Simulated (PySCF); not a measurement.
# CH3Cl (chloromethane) at r2SCAN/STO-6G

What is the vertical ionisation energy of CH3Cl (chloromethane) at r2SCAN/STO-6G? Input form: a Python script.

The calculation is run with PySCF 2.14.0.

8 further runs of the same task are left out: 8 set aside as unsound or not needed.

**What was measured.**

NIST CCCBDB quotes, for the gas: vertical ionisation energy 11.29 eV.

The results are compared with them further down.

### 1 The molecule

CH3Cl has 5 atoms, charge 0, and is taken as a singlet. As SMILES, `CCl`. The shape is that of a PBE0-D4/def2-TZVP optimisation.

Bond lengths: C1–Cl2 1.773 Å, C1–H3 1.087 Å, C1–H4 1.088 Å, C1–H5 1.088 Å. Angles: Cl2–C1–H3 108.7°, Cl2–C1–H4 108.7°, Cl2–C1–H5 108.6°, H3–C1–H4 110.3°, H3–C1–H5 110.3°, H4–C1–H5 110.3°.

### 2 The energy at r2SCAN/STO-6G

Contents of calc.py:

```python
# CCl
from pyscf import gto, dft

mol = gto.M(
    atom='''
C     -0.120900     0.010000     0.051300
Cl     1.469400    -0.290800    -0.672500
H     -0.284800    -0.715400     0.844700
H     -0.880000    -0.097100    -0.720100
H     -0.133800     1.019700     0.455100
''',
    verbose=3,
    max_memory=1860,
    spin=0,
    charge=0,
    basis='sto-6g',
)

ks = dft.RKS(mol)
ks.xc = 'r2scan'
ks.grids.level = 5
ks.conv_tol = 1e-10
ks.kernel()
if not ks.converged:
    ks = ks.newton().run(ks.mo_coeff, ks.mo_occ)

etot = ks.e_tot
print('E(%s) = %.9f' % ('R2SCAN', etot))
```

Run with:

```console
$ OMP_NUM_THREADS=1 python calc.py
```

Log:

```text
converged SCF energy = -498.405246548493
E(R2SCAN) = -498.405246548
```

Run time: 5.4 s. Hardware: 1 thread of Arm Neoverse N1, shared host; peak memory 0.19 GiB.

### 3 The doublet cation, same level

Contents of geometry.xyz:

```xyz
5

C     -0.120900     0.010000     0.051300
Cl     1.469400    -0.290800    -0.672500
H     -0.284800    -0.715400     0.844700
H     -0.880000    -0.097100    -0.720100
H     -0.133800     1.019700     0.455100
```

Contents of run.py:

```python
from pyscf import gto, dft

system = gto.Mole()
system.atom = 'geometry.xyz'
system.charge = 1
system.max_memory = 1860
system.basis = 'sto-6g'
system.spin = 1
system.verbose = 4
system.build()

mf = dft.UKS(system, xc='r2scan')
mf.grids.level = 5
mf.conv_tol = 1e-10
mf.kernel()
if not mf.converged:
    mf = mf.newton().run(mf.mo_coeff, mf.mo_occ)

e_final = mf.e_tot
print('E(%s) = %.9f' % ('R2SCAN', e_final))
```

Run with:

```console
$ OMP_NUM_THREADS=1 python run.py
```

Log:

```text
PySCF version 2.14.0

[INPUT] num. atoms = 5
[INPUT] num. electrons = 25
[INPUT] charge = 1
[INPUT] spin (= nelec alpha-beta = 2S) = 1
[INPUT] symmetry False subgroup None
[INPUT] Mole.unit = angstrom
[INPUT] Symbol           X                Y                Z      unit          X                Y                Z       unit  Magmom
[INPUT]  1 C     -0.120900000000   0.010000000000   0.051300000000 AA   -0.228467888460   0.018897261246   0.096942950190 Bohr   0.0
[INPUT]  2 Cl     1.469400000000  -0.290800000000  -0.672500000000 AA    2.776763567436  -0.549532357024  -1.270840818770 Bohr   0.0
[INPUT]  3 H     -0.284800000000  -0.715400000000   0.844700000000 AA   -0.538194000276  -1.351910069514   1.596251657420 Bohr   0.0
[INPUT]  4 H     -0.880000000000  -0.097100000000  -0.720100000000 AA   -1.662958989617  -0.183492406695  -1.360791782299 Bohr   0.0
[INPUT]  5 H     -0.133800000000   1.019700000000   0.455100000000 AA   -0.252845355467   1.926953729219   0.860014359290 Bohr   0.0

nuclear repulsion = 51.538287178025
number of shells = 11
number of NR pGTOs = 102
number of NR cGTOs = 17
basis = sto-6g
ecp = {}

******** <class 'pyscf.dft.uks.UKS'> ********
method = UKS
initial guess = minao
damping factor = 0
level_shift factor = 0
DIIS = <class 'pyscf.scf.diis.CDIIS'>
diis_start_cycle = 1
diis_space = 8
diis_damp = 0
SCF conv_tol = 1e-10
SCF conv_tol_grad = None
SCF max_cycles = 50
direct_scf = True
direct_scf_tol = 1e-13
number electrons alpha = 13  beta = 12
XC library pyscf.dft.libxc version 7.0.0
    S. Lehtola, C. Steigemann, M. J.T. Oliveira, and M. A.L. Marques.,  SoftwareX 7, 1–5 (2018)
XC functionals = r2scan
    J. W. Furness, A. D. Kaplan, J. Ning, J. P. Perdew, and J. Sun.,  J. Phys. Chem. Lett. 11, 8208-8215 (2020)
    J. W. Furness, A. D. Kaplan, J. Ning, J. P. Perdew, and J. Sun.,  J. Phys. Chem. Lett. 11, 9248-9248 (2020)
    J. W. Furness, A. D. Kaplan, J. Ning, J. P. Perdew, and J. Sun.,  J. Phys. Chem. Lett. 11, 8208-8215 (2020)
    J. W. Furness, A. D. Kaplan, J. Ning, J. P. Perdew, and J. Sun.,  J. Phys. Chem. Lett. 11, 9248-9248 (2020)
radial grids:
    Treutler-Ahlrichs [JCP 102, 346 (1995); DOI:10.1063/1.469408] (M4) radial grids

becke partition: Becke, JCP 88, 2547 (1988); DOI:10.1063/1.454033
pruning grids: <function nwchem_prune>
grids dens level: 5
symmetrized grids: False
atomic radii adjust function: <function treutler_atomic_radii_adjust>
small_rho_cutoff = 0
Set gradient conv threshold to 1e-05
tot grids = 156648
init E= -498.161475185555
[... the frontier-level lines of each cycle are left out ...]



cycle= 1 E= -498.000709235523  delta_E= 0.161  |g|= 0.123  |ddm|= 1.89
cycle= 2 E= -497.993877447999  delta_E= 0.00683  |g|= 0.161  |ddm|= 0.421
cycle= 3 E= -498.011937945043  delta_E= -0.0181  |g|= 0.0198  |ddm|= 0.266
cycle= 4 E= -498.012396409146  delta_E= -0.000458  |g|= 0.00803  |ddm|= 0.0635
cycle= 5 E= -498.012471643795  delta_E= -7.52e-05  |g|= 0.000699  |ddm|= 0.0174
cycle= 6 E= -498.012472529127  delta_E= -8.85e-07  |g|= 0.000214  |ddm|= 0.00252
cycle= 7 E= -498.012472631606  delta_E= -1.02e-07  |g|= 5.42e-05  |ddm|= 0.00152
cycle= 8 E= -498.012472649697  delta_E= -1.81e-08  |g|= 1.87e-05  |ddm|= 0.00106
cycle= 9 E= -498.012472667535  delta_E= -1.78e-08  |g|= 1.9e-05  |ddm|= 0.00124
cycle= 10 E= -498.012472669362  delta_E= -1.83e-09  |g|= 1.89e-05  |ddm|= 0.000126
cycle= 11 E= -498.012472723728  delta_E= -5.44e-08  |g|= 2.06e-05  |ddm|= 0.00366
cycle= 12 E= -498.012472431674  delta_E= 2.92e-07  |g|= 1.59e-05  |ddm|= 0.0222
cycle= 13 E= -498.01247211641  delta_E= 3.15e-07  |g|= 4.74e-05  |ddm|= 0.0475
cycle= 14 E= -498.012472123012  delta_E= -6.6e-09  |g|= 5.55e-05  |ddm|= 0.00326
cycle= 15 E= -498.01247212095  delta_E= 2.06e-09  |g|= 6.01e-05  |ddm|= 0.000492
cycle= 16 E= -498.012472107558  delta_E= 1.34e-08  |g|= 2.68e-05  |ddm|= 0.0134
cycle= 17 E= -498.012472108568  delta_E= -1.01e-09  |g|= 6.1e-06  |ddm|= 0.000751
cycle= 18 E= -498.012472108582  delta_E= -1.47e-11  |g|= 1.16e-06  |ddm|= 0.000866
Extra cycle  E= -498.012472108583  delta_E= -5.68e-13  |g|= 1.39e-06  |ddm|= 6.1e-06
converged SCF energy = -498.012472108583  <S^2> = 0.75116723  2S+1 = 2.0011669
E(R2SCAN) = -498.012472109
```

It took 16 s on 1 thread of Arm Neoverse N1, shared host; peak memory 0.21 GiB.

### 4 Outcome

At r2SCAN/STO-6G:

| quantity | value |
| --- | --- |
| singlet CH3Cl: total energy | -498.40525 Eh |
| singlet CH3Cl: dipole moment | 2.08 D |
| singlet CH3Cl: HOMO energy | -5.55 eV |
| singlet CH3Cl: LUMO energy | 3.37 eV |
| singlet CH3Cl: HOMO–LUMO gap | 8.92 eV |
| doublet cation: total energy | -498.01247 Eh |
| doublet cation: HOMO energy (highest over α and β) | -15.86 eV |
| doublet cation: LUMO energy (lowest over α and β) | -15.39 eV |
| doublet cation: ⟨S²⟩ | 0.751 |
| vertical ionisation energy (to the doublet cation) | 10.688 eV |

Removing an electron at fixed nuclei costs 10.69 eV (1031 kJ/mol). The negative HOMO energy of the first species, 5.55 eV, lies 5.13 eV below that difference. The measured vertical value is 11.29 eV (NIST CCCBDB): this level is 0.60 eV (5 %) too low. In a minimal basis such a difference can be off by several eV, whatever the method. Mulliken charges (singlet CH3Cl) run from -0.22 on C1 to +0.12 on H3; they depend strongly on the basis. Mulliken charges (doublet cation) run from -0.21 on C1 to +0.51 on Cl2; they depend strongly on the basis.
